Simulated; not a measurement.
# Al2H (quartet): one geometry, many settings at distance Al1–H3 = 1.583 Å, part 2 of 2

Gaussian basis; the settings change from run to run. Earlier steps stand in the parts before.

## 9. MRCISD+Q(relaxed)(5,8)/6-31G

Contents of in.yaml:

```yaml
crystal:
  periodic: [false, false, false]
  atoms:
    - {symbol: Al, position_ang: [0.000000, 0.000000, 0.259056]}
    - {symbol: Al, position_ang: [0.000000, 0.000000, -2.101360]}
    - {symbol: H, position_ang: [0.000000, 0.000000, 1.842303]}
basis:
  gaussian: {orbitals: 6-31G}
magnetization: {spin_polarized: false, initial_magnetization: 3}
correlation: {method: fic_mrcisd_q_relaxed, electrons: outside_noble_gas, active_space: {window: {electrons: 5, orbitals: 8}}}
accuracy: high
```

Command:

```
$ dft run in.yaml --threads 1 --pin off --events-out ev --progress --plain --max-ram 2393MiB
```

The log of the run:

```text
Functional definition: HF
  name "HF"
  cite "Fock, Z. Phys. 61, 126 (1930) doi:10.1007/BF01340294"
  parent pbe
  exchange = exact_x
  correlation = 0
571 factors; integrals over basis functions are off by at most 2.6e-9 eV
mean field evaluation 1: about -13177.1531 eV, gradient 5.6e0 eV
mean field evaluation 2: about -13177.1649 eV, gradient 5.7e0 eV
mean field evaluation 4: about -13177.9802 eV, gradient 1.3e0 eV
mean field evaluation 8: about -13178.0958 eV, gradient 2.8e-1 eV
mean field evaluation 16: about -13178.0992 eV, gradient 1.7e-8 eV
mean field -13178.09924064 eV, -484.2862146570 hartree, gradient 1.7e-8 eV, S^2 3.750000; 2 other end points of the search recorded, 0 dependent functions left out
reference -13178.09924064 eV, -484.2862146570 hartree; 15, 12 occupied and 13, 16 virtual orbitals, 571 factors
state -13179.11840735 eV, -484.3236683429 hartree
contracted CI cycle   1: correlation 0.00000000 eV, 0.0000000000 hartree, residual 5.49e0 eV
contracted CI cycle   2: correlation -0.85944470 eV, -0.0315840100 hartree, residual 1.22e0 eV
contracted CI cycle   3: correlation -0.91489426 eV, -0.0336217440 hartree, residual 4.78e-1 eV
contracted CI cycle   4: correlation -0.92296461 eV, -0.0339183239 hartree, residual 2.20e-1 eV
contracted CI cycle   5: correlation -0.92476741 eV, -0.0339845754 hartree, residual 1.06e-1 eV
contracted CI cycle   6: correlation -0.92523497 eV, -0.0340017582 hartree, residual 4.78e-2 eV
contracted CI cycle   7: correlation -0.92532446 eV, -0.0340050466 hartree, residual 2.25e-2 eV
contracted CI cycle   8: correlation -0.92534331 eV, -0.0340057396 hartree, residual 1.08e-2 eV
contracted CI cycle   9: correlation -0.92534801 eV, -0.0340059123 hartree, residual 4.57e-3 eV
contracted CI cycle  10: correlation -0.92534888 eV, -0.0340059440 hartree, residual 1.84e-3 eV
contracted CI cycle  11: correlation -0.92534901 eV, -0.0340059488 hartree, residual 8.04e-4 eV
contracted CI cycle  12: correlation -0.92534903 eV, -0.0340059497 hartree, residual 4.14e-4 eV
contracted CI cycle  13: correlation -0.92534904 eV, -0.0340059500 hartree, residual 1.76e-4 eV
contracted CI cycle  14: correlation -0.92534904 eV, -0.0340059500 hartree, residual 7.23e-5 eV
contracted CI cycle  15: correlation -0.92534904 eV, -0.0340059500 hartree, residual 3.11e-5 eV
contracted CI cycle  16: correlation -0.92534904 eV, -0.0340059500 hartree, residual 1.26e-5 eV
contracted CI cycle  17: correlation -0.92534904 eV, -0.0340059500 hartree, residual 6.08e-6 eV
state -13179.11840735 eV, -484.3236683429 hartree; corrected -13180.08012784 eV, -484.3590109188 hartree
Total energy: -13180.08012784 eV, -484.3590109188 hartree
```

Run time: 13 s. Hardware: 1 thread of Intel Xeon at 2.50GHz, shared host.

From the report: 160 determinants; active occupations 1.94, 1.00, 0.98, 0.98, 0.03, 0.03, 0.02, 0.01.

## 10. CCSDT(Q) on UHF/cc-pVDZ

Contents of in.yaml:

```yaml
crystal:
  periodic: [false, false, false]
  atoms:
    - {symbol: Al, position_ang: [0.000000, 0.000000, 0.259056]}
    - {symbol: Al, position_ang: [0.000000, 0.000000, -2.101360]}
    - {symbol: H, position_ang: [0.000000, 0.000000, 1.842303]}
basis:
  gaussian: {orbitals: cc-pVDZ}
magnetization: {spin_polarized: true, initial_magnetization: 3}
correlation: {method: ccsdt_q, electrons: outside_noble_gas, diis_vectors: 4}
```

Launched as before.

The log of the run:

```text
Functional definition: HF
  name "HF"
  cite "Fock, Z. Phys. 61, 126 (1930) doi:10.1007/BF01340294"
  parent pbe
  exchange = exact_x
  correlation = 0
743 factors; integrals over basis functions are off by at most 1.2e-7 eV
mean field evaluation 1: about -13178.5641 eV, gradient 5.9e0 eV
mean field evaluation 2: about -13178.5680 eV, gradient 5.9e0 eV
mean field evaluation 4: about -13179.4749 eV, gradient 1.2e0 eV
mean field evaluation 8: about -13179.5589 eV, gradient 2.1e-1 eV
mean field evaluation 16: about -13179.4707 eV, gradient 1.2e0 eV
mean field evaluation 32: about -13179.5631 eV, gradient 9.9e-2 eV
mean field evaluation 64: about -13176.0353 eV, gradient 1.8e0 eV
mean field evaluation 96: about -13177.5674 eV, gradient 4.7e-2 eV
mean field evaluation 128: about -13176.6514 eV, gradient 4.4e-2 eV
mean field evaluation 160: about -13176.1473 eV, gradient 6.1e-3 eV
mean field -13179.56359720 eV, -484.3400287682 hartree, gradient 2.1e-6 eV, S^2 3.766381; 7 other end points of the search recorded, 0 dependent functions left out
determinant -13179.56359720 eV, -484.3400287682 hartree, with singles and doubles -13182.58614743 eV, -484.4511054402 hartree
determinant -13177.56747890 eV, -484.2666727734 hartree, with singles and doubles -13180.25513484 eV, -484.3654423075 hartree
determinant -13176.65041320 eV, -484.2329712306 hartree, with singles and doubles -13179.93899896 eV, -484.3538245283 hartree
determinant -13176.14730379 eV, -484.2144823009 hartree, with singles and doubles -13179.20317868 eV, -484.3267836316 hartree
10 core orbitals not correlated: weight in the atoms' cores, before any rotation towards them, 1.000 or more for the frozen orbitals, at most 0.000 for the correlated occupied ones
reference -13179.56359720 eV, -484.3400287682 hartree; 5, 2 occupied and 26, 29 virtual orbitals, 743 factors
second order -2.30894045 eV of doubles, -0.00000000 eV of singles
cycle   1  -2.78634636 eV  change   -4.8e-1 eV  update   8.3e-2
cycle   2  -3.13066273 eV  change   -3.4e-1 eV  update   4.3e-2
cycle   3  -3.18065558 eV  change   -5.0e-2 eV  update   2.0e-2
cycle   4  -3.19336492 eV  change   -1.3e-2 eV  update   1.1e-2
cycle   5  -3.20069674 eV  change   -7.3e-3 eV  update   5.8e-3
cycle   6  -3.19689920 eV  change    3.8e-3 eV  update   3.2e-3
cycle   7  -3.19902190 eV  change   -2.1e-3 eV  update   1.6e-3
cycle   8  -3.20037744 eV  change   -1.4e-3 eV  update   5.9e-4
cycle   9  -3.20118587 eV  change   -8.1e-4 eV  update   2.8e-4
cycle  10  -3.20145001 eV  change   -2.6e-4 eV  update   1.2e-4
cycle  11  -3.20148733 eV  change   -3.7e-5 eV  update   5.8e-5
cycle  12  -3.20152558 eV  change   -3.8e-5 eV  update   3.4e-5
cycle  13  -3.20153393 eV  change   -8.3e-6 eV  update   1.8e-5
cycle  14  -3.20154378 eV  change   -9.8e-6 eV  update   1.1e-5
cycle  15  -3.20154955 eV  change   -5.8e-6 eV  update   6.4e-6
cycle  16  -3.20155062 eV  change   -1.1e-6 eV  update   3.6e-6
cycle  17  -3.20155122 eV  change   -6.0e-7 eV  update   2.1e-6
cycle  18  -3.20155150 eV  change   -2.8e-7 eV  update   9.7e-7
cycle  19  -3.20155174 eV  change   -2.4e-7 eV  update   5.7e-7
cycle  20  -3.20155201 eV  change   -2.7e-7 eV  update   3.0e-7
perturbative correction -0.00914589 eV, -0.0003361053 hartree
Total energy: -13182.77429511 eV, -484.4580197398 hartree
```

Wall time 24 s (1 thread of Intel Xeon at 2.50GHz, shared host).

From the report: ⟨S²⟩ of the determinant 3.766 (pure quartet: 3.75); correlation -3.2107 eV; T1 0.034; largest double amplitude 0.09.

## 11. The runs in one table

Where basis and cores are those of an earlier FCI/6-31G run (-13180.0752 eV), and the state is the same kind, the miss against it is given. † marks a result that the program doubts.

| level | correlated | functions | energy (eV) | from FCI (meV) | time |
| --- | --- | --- | --- | --- | --- |
| CASCI(3,8)/6-31G (mean of several states) |  | 28 | -13176.5819 |  | 1.2 s |
| CISDT/STO-3G | outside noble gas | 19 | -13018.0904 |  | 3.7 s |
| NEVPT2(5,5)/6-31G (relativity set) | valence | 28 | -13201.0439 |  | 4.8 s |
| BCCD on ROHF/6-31G | outside noble gas | 28 | -13179.9946 | 80.7 | 3 s |
| CCSD(T) on ROHF/STO-3G † | outside noble gas | 19 | -13018.1200 |  | 6 s |
| BCCD on ROHF/6-31G* | outside noble gas | 40 | -13181.3566 |  | 8.5 s |
| HF/6-31++G** |  | 52 | -13178.6525 |  | 3.8 s |
| MRCISD+Q(relaxed)(5,8)/6-31G | outside noble gas | 28 | -13180.0801 | -4.9 | 13 s |
| CCSDT(Q) on UHF/cc-pVDZ | outside noble gas | 41 | -13182.7743 |  | 24 s |

## 12. Outcome

The summary covers parts 1 to 2.

| quantity | value |
| --- | --- |
| runs | 9 |
| quickest | CASCI(3,8)/6-31G (mean of several states), 1.2 s |
| slowest | CCSDT(Q) on UHF/cc-pVDZ, 24 s |

**Reading.** Total energies in different bases, with other cores or another treatment of relativity can't be set against each other. CCSDT(Q) on UHF/cc-pVDZ took 20 times as long as CASCI(3,8)/6-31G (mean of several states); the jobs differ in more than the method. Among the correlated runs with a miss given, it spans -5 to +81 meV.
